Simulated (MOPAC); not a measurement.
Input file for MOPAC: PM6 on HCl (SMILES Cl).

```
PM6 1SCF PRECISE CHARGE=0 THREADS=1
ClH

Cl     0.55359150 1     0.18615865 1    -0.62661449 1
H      0.47257478 1     0.34888677 1     0.66053861 1
```

The log:

```
*******************************************************************************
 **                                                                           **
 **                              MOPAC v23.2.5                                **
 **                                                                           **
 *******************************************************************************
 ** MOPAC's Digital Object Identifier: https://doi.org/10.5281/zenodo.6511958 **
 **                                                                           **
 ** Please cite the open-source release paper for use of this MOPAC version:  **
 ** J. E. Moussa and J. J. P. Stewart (2026)                                  **
 ** MOPAC: An open-source semiempirical molecular orbital program             **
 ** J. Open Source Softw., 11(119), 8025, https://doi.org/10.21105/joss.08025 **
 *******************************************************************************

                              PM6 CALCULATION RESULTS

 *******************************************************************************
 *  PM6        - The PM6 Hamiltonian to be used
 *
 *
 *
 *                 CHARGE ON SYSTEM = 0
 *
 *
 *
 *  PRECISE    - TIGHTER CRITERIA TO BE USED
 *  1SCF       - DO 1 SCF AND THEN STOP
 *  THREADS=1  - MULTI-THREADING NOT USED
 *  T=         - A TIME OF 172800.0 SECONDS REQUESTED
 *  DUMP=N     - RESTART FILE WRITTEN EVERY 7200.0 SECONDS REQUESTED
 *******************************************************************************
PM6 1SCF PRECISE CHARGE=0 THREADS=1
 ClH

   ATOM   CHEMICAL          X               Y               Z
  NUMBER   SYMBOL      (ANGSTROMS)     (ANGSTROMS)     (ANGSTROMS)

     1      Cl          0.55359150  *   0.18615865  *  -0.62661449  *
     2       H          0.47257478  *   0.34888677  *   0.66053861  *



          CARTESIAN COORDINATES

    NO.       ATOM           X           Y           Z

     1        Cl          0.5536      0.1862     -0.6266
     2         H          0.4726      0.3489      0.6605

 General Reference for PM6:
 "Optimization of Parameters for Semiempirical Methods V: Modification of NDDO Approximations
 and Application to 70 Elements", J. J. P. Stewart, J. Mol. Mod., 13, 1173-1213 (2007)
 URL: https://link.springer.com/article/10.1007/s00894-007-0233-4

           Empirical Formula: H Cl  =     2 atoms



      MOLECULAR POINT GROUP   :   C*v


      RHF CALCULATION, NO. OF DOUBLY OCCUPIED LEVELS = 4


 -------------------------------------------------------------------------------
 PM6 1SCF PRECISE CHARGE=0 THREADS=1
 ClH



     1SCF WAS SPECIFIED, SO BFGS WAS NOT USED
     SCF FIELD WAS ACHIEVED


                              PM6 CALCULATION
                                                       MOPAC v23.2.5 Linux




          FINAL HEAT OF FORMATION =        -31.99971 KCAL/MOL =    -133.88678 KJ/MOL


          COSMO AREA              =         54.71 SQUARE ANGSTROMS
          COSMO VOLUME            =         37.67 CUBIC ANGSTROMS

          IONIZATION POTENTIAL    =         11.593571 EV
          HOMO LUMO ENERGIES (EV) =        -11.594  2.079
          NO. OF FILLED LEVELS    =          4
          MOLECULAR WEIGHT        =         36.4609         POINT GROUP:  C*v

          MOLECULAR DIMENSIONS (Angstroms)

            Atom       Atom       Distance
            H     2   Cl     1     1.29993
            H     2   Cl     1     0.00000
           Cl     1    H     2     0.00000


          SCF CALCULATIONS        =          1





   ATOM   CHEMICAL          X               Y               Z
  NUMBER   SYMBOL      (ANGSTROMS)     (ANGSTROMS)     (ANGSTROMS)

     1      Cl          0.55359150  *   0.18615865  *  -0.62661449  *
     2       H          0.47257478  *   0.34888677  *   0.66053861  *

                             CARTESIAN COORDINATES

   1   Cl        0.553591500     0.186158650    -0.626614490
   2    H        0.472574780     0.348886770     0.660538610


           Empirical Formula: H Cl  =     2 atoms



      MOLECULAR POINT GROUP   :   C*v


                  EIGENVALUES
 -26.96312 -16.28561 -11.59357 -11.59357   2.07929  88.83573  89.00562  89.00562
  89.88913  89.88913


              NET ATOMIC CHARGES AND DIPOLE CONTRIBUTIONS

  ATOM NO.   TYPE          CHARGE      No. of ELECS.   s-Pop       p-Pop       d-Pop
    1         Cl          -0.224979        7.2250     1.98904     5.23420     0.00174
    2          H           0.224979        0.7750     0.77502
 DIPOLE           X         Y         Z       TOTAL
 POINT-CHG.    -0.088     0.176     1.391     1.405
 HYBRID        -0.007     0.015     0.118     0.119
 SUM           -0.095     0.191     1.509     1.524


          ATOMIC ORBITAL ELECTRON POPULATIONS

     Atom    s        px        py        pz      x^2-y^2     xz        z^2       yz        xy
    1 Cl   1.98904   1.99700   1.98797   1.24923   0.00000   0.00005   0.00159   0.00011   0.00000
    2  H   0.77502

 **********************
 *                    *
 * JOB ENDED NORMALLY *
 *                    *
 **********************




 == MOPAC DONE ==
```

The run finished.

Cost: roughly 0.020 core-seconds.
